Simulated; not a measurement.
# CH3Si (doublet): PBE, BLYP, r2SCAN, PBE0, B3LYP over vertical spin and charge gaps and displaced geometries, cc-pVDZ, part 2 of 3

Gaussian basis; cc-pVDZ, all electrons in the functionals. The steps go on from the part before.

**14. r2SCAN, displaced geometry v1**

File in.yaml:

```yaml
crystal:
  periodic: [false, false, false]
  atoms:
    - {symbol: Si, position_ang: [0.001411, 0.004028, 0.692722]}
    - {symbol: C, position_ang: [-0.009837, -0.012115, -1.207197]}
    - {symbol: H, position_ang: [-0.392736, -0.847224, -1.708219]}
    - {symbol: H, position_ang: [-0.495513, 0.878801, -1.678417]}
    - {symbol: H, position_ang: [0.966154, 0.000560, -1.530484]}
basis:
  gaussian: {orbitals: cc-pVDZ}
magnetization: {spin_polarized: true, initial_magnetization: 1}
hamiltonian: {xc: {name: r2SCAN}}
```

The run is started by

```bash
> dft run in.yaml --threads 1 --pin off --events-out ev --progress --plain --max-ram 2393MiB
```

Log (excerpt; [...] marks lines left out):

```text
Functional definition: r2SCAN
  name "r2SCAN"
  cite "Furness, Kaplan, Ning, Perdew & Sun, J. Phys. Chem. Lett. 11, 8208 (2020) doi:10.1021/acs.jpclett.0c02405"
  cite "Furness, Kaplan, Ning, Perdew & Sun, J. Phys. Chem. Lett. 11, 9248 (2020) doi:10.1021/acs.jpclett.0c03077"
  parent r2scan
[...]
592 factors; their error is unknown
[...]
mean field -8959.27765940 eV, -329.2473811663 hartree, gradient 5.0e-6 eV, S^2 0.758331; 5 other end points of the search recorded, 0 dependent functions left out
reference -8959.27766833 eV, -329.2473814946 hartree; 12, 11 occupied and 35, 36 virtual orbitals, 592 factors
Total energy: -8959.27766833 eV, -329.2473814946 hartree
```

It took 8 s on 1 thread of Arm Neoverse V2, shared host.

From the report: ⟨S²⟩ of the determinant 0.758 (pure doublet: 0.75).

From charge 0, doublet: +21.3 kJ/mol.

**15. r2SCAN, displaced geometry v2**

File in.yaml:

```yaml
crystal:
  periodic: [false, false, false]
  atoms:
    - {symbol: Si, position_ang: [0.049325, 0.002385, 0.684119]}
    - {symbol: C, position_ang: [-0.125964, 0.010759, -1.193053]}
    - {symbol: H, position_ang: [-0.480207, -0.916084, -1.659642]}
    - {symbol: H, position_ang: [-0.397098, 0.817486, -1.641428]}
    - {symbol: H, position_ang: [1.003894, -0.096068, -1.544889]}
basis:
  gaussian: {orbitals: cc-pVDZ}
magnetization: {spin_polarized: true, initial_magnetization: 1}
hamiltonian: {xc: {name: r2SCAN}}
```

Launched as before.

Log (excerpt; [...] marks lines left out):

```text
Functional definition: r2SCAN
  name "r2SCAN"
  cite "Furness, Kaplan, Ning, Perdew & Sun, J. Phys. Chem. Lett. 11, 8208 (2020) doi:10.1021/acs.jpclett.0c02405"
  cite "Furness, Kaplan, Ning, Perdew & Sun, J. Phys. Chem. Lett. 11, 9248 (2020) doi:10.1021/acs.jpclett.0c03077"
  parent r2scan
[...]
592 factors; their error is unknown
[...]
mean field -8958.93981197 eV, -329.2349655024 hartree, gradient 4.0e-6 eV, S^2 0.758511; 5 other end points of the search recorded, 0 dependent functions left out
reference -8958.93982088 eV, -329.2349658299 hartree; 12, 11 occupied and 35, 36 virtual orbitals, 592 factors
Total energy: -8958.93982088 eV, -329.2349658299 hartree
```

Run time: 4.6 s. Hardware: 1 thread of Arm Neoverse V2, shared host.

From the report: ⟨S²⟩ of the determinant 0.759 (pure doublet: 0.75).

From charge 0, doublet: +53.9 kJ/mol.

**16. PBE0, charge 0, doublet**

File in.yaml:

```yaml
crystal:
  periodic: [false, false, false]
  atoms:
    - {symbol: Si, position_ang: [-0.001312, 0.000000, 0.686035]}
    - {symbol: C, position_ang: [-0.011727, 0.000000, -1.202731]}
    - {symbol: H, position_ang: [-0.442590, -0.894419, -1.661140]}
    - {symbol: H, position_ang: [-0.442590, 0.894419, -1.661140]}
    - {symbol: H, position_ang: [1.061461, 0.000000, -1.461718]}
basis:
  gaussian: {orbitals: cc-pVDZ}
magnetization: {spin_polarized: true, initial_magnetization: 1}
hamiltonian: {xc: {name: PBE0}}
output: {forces: true, orbitals: {seedname: orbitals}}
```

Same command.

Log:

```text
Functional definition: PBE0
  name "PBE0"
  cite "Adamo & Barone, J. Chem. Phys. 110, 6158 (1999) doi:10.1063/1.478522"
  cite "Perdew, Burke & Ernzerhof, Phys. Rev. Lett. 77, 3865 (1996) doi:10.1103/PhysRevLett.77.3865"
  parent pbe
  parameter a = 0.25
  parameter kappa = 0.804
  parameter beta = 0.06672455060314922
  exchange = (1 - a)*pbe_x(kappa = kappa, mu = beta*pi^2/3) + a*exact_x
  correlation = pbe_c(beta = beta)
445 factors; integrals over basis functions are off by at most 9.8e-4 eV
mean field evaluation 1: about -8951.7562 eV, gradient 3.0e1 eV
mean field evaluation 2: about -8948.6989 eV, gradient 3.6e1 eV
mean field evaluation 4: about -8956.2743 eV, gradient 4.0e-1 eV
mean field evaluation 8: about -8956.3559 eV, gradient 3.7e-2 eV
mean field evaluation 16: about -8956.3559 eV, gradient 5.8e-4 eV
mean field evaluation 32: about -8956.3458 eV, gradient 7.3e-1 eV
mean field -8956.35589701 eV, -329.1400083790 hartree, gradient 5.2e-6 eV, S^2 0.755948; 3 other end points of the search recorded, 0 dependent functions left out
the calculation of the forces begins
reference -8956.35591799 eV, -329.1400091500 hartree; 12, 11 occupied and 35, 36 virtual orbitals, 445 factors
Total energy: -8956.35591799 eV, -329.1400091500 hartree
Atom 0 at    -0.001312     0.000000     0.686035 Å, force     0.008034     0.000000     0.302825 eV/Å
Atom 1 at    -0.011727     0.000000    -1.202731 Å, force    -0.027803    -0.000000     0.030756 eV/Å
Atom 2 at    -0.442590    -0.894419    -1.661140 Å, force    -0.119227    -0.266740    -0.137113 eV/Å
Atom 3 at    -0.442590     0.894419    -1.661140 Å, force    -0.119227     0.266740    -0.137113 eV/Å
Atom 4 at     1.061461     0.000000    -1.461718 Å, force     0.258223    -0.000000    -0.059355 eV/Å
Dipole moment:     0.004093     0.000000    -0.272884 e Å
```

Run time: 2.4 s. Hardware: 1 thread of Arm Neoverse V2, shared host.

From the report: ⟨S²⟩ of the determinant 0.756 (pure doublet: 0.75).

Orbitals, density, ELF and potential are computed afterwards from the orbital file.

Frontier orbitals at PBE0/cc-pVDZ (alpha spin), with the share of their density that lies nearest to each atom:

| orbital | energy (eV) | lies on |
| --- | --- | --- |
| HOMO-1 | -7.39 | Si1 62 %; C2 26 % |
| HOMO | -4.80 | Si1 88 % |
| LUMO | -2.54 | Si1 87 %; H5 7 % |

ELF in a plane through or near 2 of the atoms.

Ten even steps from ' ' (0.00) to '@' (0.98):
```
                                                        
                                                        
                                    ..::::..            
                                  ..==****++==::        
                  --**##++::      --**%%@@@@%%##==      
                ::##@@@@@@**..  ..==##@@@@@@@@%%##::    
                ==@@@@@@@@@@--..::++%%@@@@@@@@@@%%++..  
                --%%@@@@@@@@++--==**##%%@@@@@@@@@@++::  
                ..**%%@@@@####%%%%==......**@@@@@@**--..
                  --++##==::++%%%%::==%%==--%%@@@@**--..
                  --++##--::++%%%%::==%%==--%%@@@@**--..
                ..**%%@@@@##**%%%%==..::::**@@@@@@**--..
                --%%@@@@@@@@++--==**##%%@@@@@@@@@@++::  
                --@@@@@@@@@@--..::++%%@@@@@@@@@@%%++..  
                ::##@@@@@@**..  ..==##@@@@@@@@%%##::    
                  --**##++::      --**%%@@@@%%##==..    
                                  ..==****++==::        
                                    ..::::..            
                                                        
                                                        
```
The map spans 8.7 Å across and 7.0 Å up, centred on the molecule. Atoms in the plane (x, y in Å): Si1 (1.7, 0.0), C2 (-0.1, 0.0).

log10 of the density (e/Å³) in the same plane.

Values, 10 rows by 14 columns:
```
-4.0 -4.0 -4.0 -4.0 -4.0 -4.0 -4.0 -4.0 -3.9 -3.6 -3.6 -3.8 -4.0 -4.0
-4.0 -4.0 -4.0 -4.0 -3.8 -3.3 -3.2 -3.1 -2.8 -2.5 -2.5 -2.7 -3.1 -3.8
-4.0 -4.0 -4.0 -3.6 -2.7 -1.9 -1.7 -2.0 -1.9 -1.7 -1.6 -1.8 -2.3 -3.0
-4.0 -4.0 -4.0 -2.9 -1.9 -0.8 -0.4 -0.9 -1.1 -0.8 -0.8 -1.1 -1.6 -2.4
-4.0 -4.0 -3.8 -2.7 -1.7 -0.4  0.2  0.0 -0.3 -0.1 -0.1 -0.6 -1.2 -2.2
-4.0 -4.0 -3.7 -2.7 -1.7 -0.4  0.2  0.3 -0.1  0.9  0.7 -0.5 -1.2 -2.1
-4.0 -4.0 -3.9 -2.8 -1.7 -0.5  0.0 -0.5 -0.7 -0.5 -0.5 -0.8 -1.4 -2.3
-4.0 -4.0 -4.0 -3.3 -2.3 -1.4 -1.2 -1.5 -1.6 -1.3 -1.3 -1.5 -2.0 -2.7
-4.0 -4.0 -4.0 -4.0 -3.3 -2.7 -2.6 -2.6 -2.4 -2.2 -2.1 -2.3 -2.7 -3.4
-4.0 -4.0 -4.0 -4.0 -4.0 -4.0 -4.0 -3.7 -3.4 -3.1 -3.1 -3.3 -3.7 -4.0
```
The map spans 8.7 Å across and 7.0 Å up, centred on the molecule. Atoms in the plane (x, y in Å): Si1 (1.7, 0.0), C2 (-0.1, 0.0).

On the surface of density 0.002 e/bohr³ the electrostatic potential runs from -0.73 to 1.95 V.

The spin density lies nearest to Si1 88 %.

**17. PBE0, charge 0, quartet**

Changes to in.yaml since step 16:

```diff
@@ -10,4 +10,4 @@
   gaussian: {orbitals: cc-pVDZ}
-magnetization: {spin_polarized: true, initial_magnetization: 1}
+magnetization: {spin_polarized: true, initial_magnetization: 3}
 hamiltonian: {xc: {name: PBE0}}
-output: {forces: true, orbitals: {seedname: orbitals}}
+output: {orbitals: {seedname: orbitals}}
```

The command is unchanged.

Log (excerpt; [...] marks lines left out):

```text
Functional definition: PBE0
  name "PBE0"
  cite "Adamo & Barone, J. Chem. Phys. 110, 6158 (1999) doi:10.1063/1.478522"
  cite "Perdew, Burke & Ernzerhof, Phys. Rev. Lett. 77, 3865 (1996) doi:10.1103/PhysRevLett.77.3865"
  parent pbe
[...]
445 factors; integrals over basis functions are off by at most 9.8e-4 eV
[...]
mean field -8954.52811777 eV, -329.0728387309 hartree, gradient 2.1e-5 eV, S^2 3.750945; 0 other end points of the search recorded, 0 dependent functions left out
reference -8954.52813987 eV, -329.0728395432 hartree; 13, 10 occupied and 34, 37 virtual orbitals, 445 factors
Total energy: -8954.52813987 eV, -329.0728395432 hartree
```

Wall time 1.3 s (1 thread of Arm Neoverse V2, shared host).

From the report: ⟨S²⟩ of the determinant 3.751 (pure quartet: 3.75).

From charge 0, doublet: +176.4 kJ/mol.

**18. PBE0, charge 1, singlet**

Changes to in.yaml since step 17:

```diff
@@ -10,4 +10,4 @@
   gaussian: {orbitals: cc-pVDZ}
-magnetization: {spin_polarized: true, initial_magnetization: 3}
+total_charge: 1
 hamiltonian: {xc: {name: PBE0}}
-output: {orbitals: {seedname: orbitals}}
+output: {forces: true, orbitals: {seedname: orbitals}}
```

Launched as before.

Log (excerpt; [...] marks lines left out):

```text
Functional definition: PBE0
  name "PBE0"
  cite "Adamo & Barone, J. Chem. Phys. 110, 6158 (1999) doi:10.1063/1.478522"
  cite "Perdew, Burke & Ernzerhof, Phys. Rev. Lett. 77, 3865 (1996) doi:10.1103/PhysRevLett.77.3865"
  parent pbe
[...]
445 factors; integrals over basis functions are off by at most 9.8e-4 eV
[...]
Atom 1 at    -0.011727     0.000000    -1.202731 Å, force     0.320203     0.000000     1.494259 eV/Å
Atom 2 at    -0.442590    -0.894419    -1.661140 Å, force    -0.294230    -0.392338    -0.073540 eV/Å
Atom 3 at    -0.442590     0.894419    -1.661140 Å, force    -0.294230     0.392338    -0.073540 eV/Å
Atom 4 at     1.061461     0.000000    -1.461718 Å, force     0.386881    -0.000000    -0.097707 eV/Å
Dipole moment:     0.005019    -0.000000     0.167787 e Å
```

It took 0.72 s on 1 thread of Arm Neoverse V2, shared host.

From charge 0, doublet: +693.7 kJ/mol.

**19. PBE0, charge 1, triplet**

Changes to in.yaml since step 18:

```diff
@@ -11,2 +11,3 @@
 total_charge: 1
+magnetization: {spin_polarized: true, initial_magnetization: 2}
 hamiltonian: {xc: {name: PBE0}}
```

Launched as before.

Log:

```text
Functional definition: PBE0
  name "PBE0"
  cite "Adamo & Barone, J. Chem. Phys. 110, 6158 (1999) doi:10.1063/1.478522"
  cite "Perdew, Burke & Ernzerhof, Phys. Rev. Lett. 77, 3865 (1996) doi:10.1103/PhysRevLett.77.3865"
  parent pbe
  parameter a = 0.25
  parameter kappa = 0.804
  parameter beta = 0.06672455060314922
  exchange = (1 - a)*pbe_x(kappa = kappa, mu = beta*pi^2/3) + a*exact_x
  correlation = pbe_c(beta = beta)
445 factors; integrals over basis functions are off by at most 9.8e-4 eV
mean field evaluation 1: about -8934.2472 eV, gradient 4.8e1 eV
mean field evaluation 2: about -8898.2335 eV, gradient 8.0e1 eV
mean field evaluation 4: about -8946.8525 eV, gradient 3.0e0 eV
mean field evaluation 8: about -8947.0234 eV, gradient 2.3e-1 eV
mean field evaluation 16: about -8947.0240 eV, gradient 2.6e-4 eV
mean field evaluation 32: about -8947.0240 eV, gradient 4.1e-6 eV
mean field -8947.02400930 eV, -328.7970678312 hartree, gradient 4.1e-6 eV, S^2 2.004579; 1 other end points of the search recorded, 0 dependent functions left out
the calculation of the forces begins
reference -8947.02403126 eV, -328.7970686381 hartree; 12, 10 occupied and 35, 37 virtual orbitals, 445 factors
Total energy: -8947.02403126 eV, -328.7970686381 hartree
Atom 0 at    -0.001312     0.000000     0.686035 Å, force    -0.058320     0.000000     0.179729 eV/Å
Atom 1 at    -0.011727     0.000000    -1.202731 Å, force     0.232187    -0.000000    -1.357673 eV/Å
Atom 2 at    -0.442590    -0.894419    -1.661140 Å, force    -0.280635    -0.488460     0.405312 eV/Å
Atom 3 at    -0.442590     0.894419    -1.661140 Å, force    -0.280635     0.488460     0.405312 eV/Å
Atom 4 at     1.061461     0.000000    -1.461718 Å, force     0.387403    -0.000000     0.367319 eV/Å
Dipole moment:     0.027866     0.000000     0.110196 e Å
```

It took 2.1 s on 1 thread of Arm Neoverse V2, shared host.

From the report: ⟨S²⟩ of the determinant 2.005 (pure triplet: 2.00).

From charge 0, doublet: +900.4 kJ/mol.

Orbitals, density, ELF and potential are computed afterwards from the orbital file.

Frontier orbitals at PBE0/cc-pVDZ (alpha spin), with the share of their density that lies nearest to each atom:

| orbital | energy (eV) | lies on |
| --- | --- | --- |
| HOMO | -12.17 | Si1 89 % |
| LUMO | -9.77 | Si1 89 %; H5 6 % |

ELF in a plane through or near 2 of the atoms.

Ten even steps from '0' (0.00) to '9' (0.99):
```
0000000000000000000000000000
0000000000000000000000000000
0000000000000000000000000000
0000000000000000002443100000
0000000001465200025888741000
0000000006899610137999974000
0000000029999941268999996100
0000000028999953478899997100
0000000015899867741115886100
0000000002564247824842675100
0000000002463237824842675100
0000000015899767741215886100
0000000028999953478899997100
0000000028999941268999996100
0000000006899710037999974000
0000000001465200025888741000
0000000000000000002443100000
0000000000000000000000000000
0000000000000000000000000000
0000000000000000000000000000
```
The map spans 8.7 Å across and 7.0 Å up, centred on the molecule. Atoms in the plane (x, y in Å): Si1 (1.7, 0.0), C2 (-0.1, 0.0).

log10 of the density (e/Å³) in the same plane.

Values, 10 rows by 14 columns:
```
-4.0 -4.0 -4.0 -4.0 -4.0 -4.0 -4.0 -4.0 -4.0 -3.8 -3.8 -4.0 -4.0 -4.0
-4.0 -4.0 -4.0 -4.0 -4.0 -3.6 -3.4 -3.3 -3.0 -2.8 -2.7 -3.0 -3.4 -4.0
-4.0 -4.0 -4.0 -3.9 -3.0 -2.1 -1.9 -2.1 -2.1 -1.8 -1.8 -2.1 -2.6 -3.3
-4.0 -4.0 -4.0 -3.2 -2.1 -0.9 -0.5 -0.9 -1.1 -0.8 -0.8 -1.2 -1.9 -2.9
-4.0 -4.0 -4.0 -3.0 -1.8 -0.5  0.2  0.0 -0.3 -0.1 -0.1 -0.7 -1.5 -2.6
-4.0 -4.0 -4.0 -3.0 -1.9 -0.5  0.2  0.3 -0.1  0.9  0.7 -0.6 -1.4 -2.6
-4.0 -4.0 -4.0 -3.1 -1.9 -0.6  0.0 -0.5 -0.7 -0.5 -0.5 -0.9 -1.7 -2.7
-4.0 -4.0 -4.0 -3.6 -2.6 -1.5 -1.2 -1.6 -1.7 -1.4 -1.4 -1.7 -2.3 -3.1
-4.0 -4.0 -4.0 -4.0 -3.7 -3.0 -2.8 -2.8 -2.6 -2.4 -2.4 -2.6 -3.0 -3.8
-4.0 -4.0 -4.0 -4.0 -4.0 -4.0 -4.0 -4.0 -3.6 -3.4 -3.3 -3.6 -3.9 -4.0
```
The map spans 8.7 Å across and 7.0 Å up, centred on the molecule. Atoms in the plane (x, y in Å): Si1 (1.7, 0.0), C2 (-0.1, 0.0).

On the surface of density 0.002 e/bohr³ the electrostatic potential runs from 5.41 to 8.66 V.

The spin density lies nearest to Si1 79 %; C2 14 %.

**20. PBE0, displaced geometry v1**

File in.yaml:

```yaml
crystal:
  periodic: [false, false, false]
  atoms:
    - {symbol: Si, position_ang: [0.001411, 0.004028, 0.692722]}
    - {symbol: C, position_ang: [-0.009837, -0.012115, -1.207197]}
    - {symbol: H, position_ang: [-0.392736, -0.847224, -1.708219]}
    - {symbol: H, position_ang: [-0.495513, 0.878801, -1.678417]}
    - {symbol: H, position_ang: [0.966154, 0.000560, -1.530484]}
basis:
  gaussian: {orbitals: cc-pVDZ}
magnetization: {spin_polarized: true, initial_magnetization: 1}
hamiltonian: {xc: {name: PBE0}}
output: {orbitals: {seedname: orbitals}}
```

The command is unchanged.

Log (excerpt; [...] marks lines left out):

```text
Functional definition: PBE0
  name "PBE0"
  cite "Adamo & Barone, J. Chem. Phys. 110, 6158 (1999) doi:10.1063/1.478522"
  cite "Perdew, Burke & Ernzerhof, Phys. Rev. Lett. 77, 3865 (1996) doi:10.1103/PhysRevLett.77.3865"
  parent pbe
[...]
444 factors; integrals over basis functions are off by at most 1.0e-3 eV
[...]
mean field -8956.13398327 eV, -329.1318531994 hartree, gradient 6.3e-6 eV, S^2 0.755876; 4 other end points of the search recorded, 0 dependent functions left out
reference -8956.13400384 eV, -329.1318539553 hartree; 12, 11 occupied and 35, 36 virtual orbitals, 444 factors
Total energy: -8956.13400384 eV, -329.1318539553 hartree
```

Run time: 3.2 s. Hardware: 1 thread of Arm Neoverse V2, shared host.

From the report: ⟨S²⟩ of the determinant 0.756 (pure doublet: 0.75).

From charge 0, doublet: +21.4 kJ/mol.

[end of part 2 of 3]
